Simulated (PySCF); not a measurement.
# NO+ (nitrosonium): M06-L/aug-cc-pVTZ

What is the vertical singlet–triplet gap of NO+ (nitrosonium) at M06-L/aug-cc-pVTZ? The job is set up through a Python script.

Program for the calculation: PySCF 2.14.0.

2 further runs of the same task are left out: 2 set aside as unsound or not needed. Runs told in other sessions of the task aren't counted.

### Step 1. Starting point

NO+: 2 atoms, total charge +1, spin state singlet. As SMILES, `N#[O+]`. The bond length is the measured one.

Bond lengths: N1–O2 1.063 Å.

### Step 2. A single-point energy at M06-L/aug-cc-pVTZ

File job.py:

```python
from pyscf import gto, dft

mol = gto.M(
    atom=[
    ('N', (0.000000, 0.000000, 0.000000)),
    ('O', (0.000000, 0.000000, 1.063220)),
],
    max_memory=1860,
    verbose=4,
    basis='aug-cc-pvtz',
    spin=0,
    charge=1,
)

ks = dft.RKS(mol)
ks.xc = 'm06-l'
ks.conv_tol = 1e-10
ks.grids.level = 5
ks.kernel()
if not ks.converged:
    ks = ks.newton().run(ks.mo_coeff, ks.mo_occ)

e_tot = ks.e_tot
print('Final energy', e_tot)
```

On the command line:

```bash
$ OMP_NUM_THREADS=1 python job.py
```

What it wrote:

```text
PySCF version 2.14.0

[INPUT] num. atoms = 2
[INPUT] num. electrons = 14
[INPUT] charge = 1
[INPUT] spin (= nelec alpha-beta = 2S) = 0
[INPUT] symmetry False subgroup None
[INPUT] Mole.unit = angstrom
[INPUT] Symbol           X                Y                Z      unit          X                Y                Z       unit  Magmom
[INPUT]  1 N      0.000000000000   0.000000000000   0.000000000000 AA    0.000000000000   0.000000000000   0.000000000000 Bohr   0.0
[INPUT]  2 O      0.000000000000   0.000000000000   1.063220000000 AA    0.000000000000   0.000000000000   2.009194610160 Bohr   0.0

nuclear repulsion = 27.8718645355806
number of shells = 26
number of NR pGTOs = 116
number of NR cGTOs = 92
basis = aug-cc-pvtz
ecp = {}

******** <class 'pyscf.dft.rks.RKS'> ********
method = RKS
initial guess = minao
damping factor = 0
level_shift factor = 0
DIIS = <class 'pyscf.scf.diis.CDIIS'>
diis_start_cycle = 1
diis_space = 8
diis_damp = 0
SCF conv_tol = 1e-10
SCF conv_tol_grad = None
SCF max_cycles = 50
direct_scf = True
direct_scf_tol = 1e-13
XC library pyscf.dft.libxc version 7.0.0
    S. Lehtola, C. Steigemann, M. J.T. Oliveira, and M. A.L. Marques.,  SoftwareX 7, 1–5 (2018)
XC functionals = m06-l
    Y. Zhao and D. G. Truhlar.,  Theor. Chem. Acc. 120, 215 (2008)
radial grids:
    Treutler-Ahlrichs [JCP 102, 346 (1995); DOI:10.1063/1.469408] (M4) radial grids

becke partition: Becke, JCP 88, 2547 (1988); DOI:10.1063/1.454033
pruning grids: <function nwchem_prune>
grids dens level: 5
symmetrized grids: False
atomic radii adjust function: <function treutler_atomic_radii_adjust>
small_rho_cutoff = 0
Set gradient conv threshold to 1e-05
Initial guess from minao.
tot grids = 85096
init E= -130.353521957454
  HOMO = -0.459121523391197  LUMO = -0.107416969540182  gap/eV = 9.57037
cycle= 1 E= -129.513848716516  delta_E= 0.84  |g|= 0.545  |ddm|= 1.48
  HOMO = -0.937299991610654  LUMO = -0.591789854956727  gap/eV = 9.40181
cycle= 2 E= -129.202316773556  delta_E= 0.312  |g|= 1.51  |ddm|= 1.04
  HOMO = -0.902927179999871  LUMO = -0.567314599100804  gap/eV = 9.13248
cycle= 3 E= -129.571052638218  delta_E= -0.369  |g|= 0.238  |ddm|= 0.543
  HOMO = -0.866746595362901  LUMO = -0.525873142406447  gap/eV = 9.27564
cycle= 4 E= -129.579227421315  delta_E= -0.00817  |g|= 0.0199  |ddm|= 0.207
  HOMO = -0.858779722695918  LUMO = -0.518503999587615  gap/eV = 9.25937
cycle= 5 E= -129.579282724598  delta_E= -5.53e-05  |g|= 0.00287  |ddm|= 0.108
  HOMO = -0.858114904367838  LUMO = -0.518035692094841  gap/eV = 9.25403
cycle= 6 E= -129.579284128304  delta_E= -1.4e-06  |g|= 0.000532  |ddm|= 0.00672
  HOMO = -0.858172103965632  LUMO = -0.51805095828564  gap/eV = 9.25517
cycle= 7 E= -129.579284177985  delta_E= -4.97e-08  |g|= 6e-05  |ddm|= 0.000432
  HOMO = -0.858151247420821  LUMO = -0.518036555652704  gap/eV = 9.25499
cycle= 8 E= -129.579284178471  delta_E= -4.86e-10  |g|= 9.66e-06  |ddm|= 0.000132
  HOMO = -0.858151343570867  LUMO = -0.518036813747198  gap/eV = 9.25499
cycle= 9 E= -129.579284178488  delta_E= -1.64e-11  |g|= 1.64e-06  |ddm|= 1.38e-05
  HOMO = -0.858151564195815  LUMO = -0.518036846927311  gap/eV = 9.25499
Extra cycle  E= -129.579284178483  delta_E= 4.49e-12  |g|= 5.36e-06  |ddm|= 2.76e-06
converged SCF energy = -129.579284178483
Final energy -129.57928417848314
```

It took 9.3 s on 1 thread of Arm Neoverse V2, shared host; peak memory 0.47 GiB.

### Step 3. The triplet at the same level

File input.py:

```python
from pyscf import gto, dft

mol = gto.M(
    atom=[
    ('N', (0.000000, 0.000000, 0.000000)),
    ('O', (0.000000, 0.000000, 1.063220)),
],
    verbose=4,
    max_memory=1860,
    spin=2,
    basis='aug-cc-pvtz',
    charge=1,
)

mf = dft.UKS(mol, xc='m06-l')
mf.conv_tol = 1e-10
mf.grids.level = 5
mf.kernel()
if not mf.converged:
    mf = mf.newton().run(mf.mo_coeff, mf.mo_occ)

e_tot = mf.e_tot
print(f'total energy: {e_tot:.8f} hartree')
```

On the command line:

```bash
$ OMP_NUM_THREADS=1 python input.py
```

What it wrote:

```text
PySCF version 2.14.0

[INPUT] num. atoms = 2
[INPUT] num. electrons = 14
[INPUT] charge = 1
[INPUT] spin (= nelec alpha-beta = 2S) = 2
[INPUT] symmetry False subgroup None
[INPUT] Mole.unit = angstrom
[INPUT] Symbol           X                Y                Z      unit          X                Y                Z       unit  Magmom
[INPUT]  1 N      0.000000000000   0.000000000000   0.000000000000 AA    0.000000000000   0.000000000000   0.000000000000 Bohr   0.0
[INPUT]  2 O      0.000000000000   0.000000000000   1.063220000000 AA    0.000000000000   0.000000000000   2.009194610160 Bohr   0.0

nuclear repulsion = 27.8718645355806
number of shells = 26
number of NR pGTOs = 116
number of NR cGTOs = 92
basis = aug-cc-pvtz
ecp = {}

******** <class 'pyscf.dft.uks.UKS'> ********
method = UKS
initial guess = minao
damping factor = 0
level_shift factor = 0
DIIS = <class 'pyscf.scf.diis.CDIIS'>
diis_start_cycle = 1
diis_space = 8
diis_damp = 0
SCF conv_tol = 1e-10
SCF conv_tol_grad = None
SCF max_cycles = 50
direct_scf = True
direct_scf_tol = 1e-13
number electrons alpha = 8  beta = 6
XC library pyscf.dft.libxc version 7.0.0
    S. Lehtola, C. Steigemann, M. J.T. Oliveira, and M. A.L. Marques.,  SoftwareX 7, 1–5 (2018)
XC functionals = m06-l
    Y. Zhao and D. G. Truhlar.,  Theor. Chem. Acc. 120, 215 (2008)
radial grids:
    Treutler-Ahlrichs [JCP 102, 346 (1995); DOI:10.1063/1.469408] (M4) radial grids
[... 11 lines left out ...]
[... the frontier-level lines of each cycle are left out ...]
[... 15 lines left out ...]
[... 17 lines left out ...]
[... 17 lines left out ...]
[... 17 lines left out ...]
[... 17 lines left out ...]
[... 17 lines left out ...]
[... 17 lines left out ...]
[... 17 lines left out ...]
[... 17 lines left out ...]
[... 17 lines left out ...]
[... 17 lines left out ...]
[... 5 lines left out ...]

cycle= 34 E= -129.304748142513  delta_E= -1.93e-07  |g|= 2.77e-05  |ddm|= 0.0179


cycle= 35 E= -129.304748140134  delta_E= 2.38e-09  |g|= 0.00011  |ddm|= 0.00076


cycle= 36 E= -129.304748143597  delta_E= -3.46e-09  |g|= 4.68e-05  |ddm|= 0.00515


cycle= 37 E= -129.304748144066  delta_E= -4.69e-10  |g|= 2.65e-07  |ddm|= 0.00103


cycle= 38 E= -129.304748144105  delta_E= -3.87e-11  |g|= 6.27e-07  |ddm|= 0.000521


Extra cycle  E= -129.304748144105  delta_E= -3.13e-13  |g|= 1.31e-07  |ddm|= 7.5e-07
converged SCF energy = -129.304748144105  <S^2> = 2.0144012  2S+1 = 3.0095855
total energy: -129.30474814 hartree
```

Wall time 61 s (1 thread of Arm Neoverse V2, shared host); peak memory 0.48 GiB.

### Step 4. Summary of results

Level: M06-L/aug-cc-pVTZ.

| quantity | value |
| --- | --- |
| singlet: total energy | -129.57928 Eh |
| singlet: HOMO energy | -23.35 eV |
| singlet: LUMO energy | -14.10 eV |
| singlet: HOMO–LUMO gap | 9.25 eV |
| triplet: total energy | -129.30475 Eh |
| triplet: HOMO energy (highest over α and β) | -15.41 eV |
| triplet: ⟨S²⟩ | 2.014 |
| vertical energy of the triplet above the singlet | 7.471 eV |

At this shape the triplet lies 7.47 eV (721 kJ/mol) above the singlet.
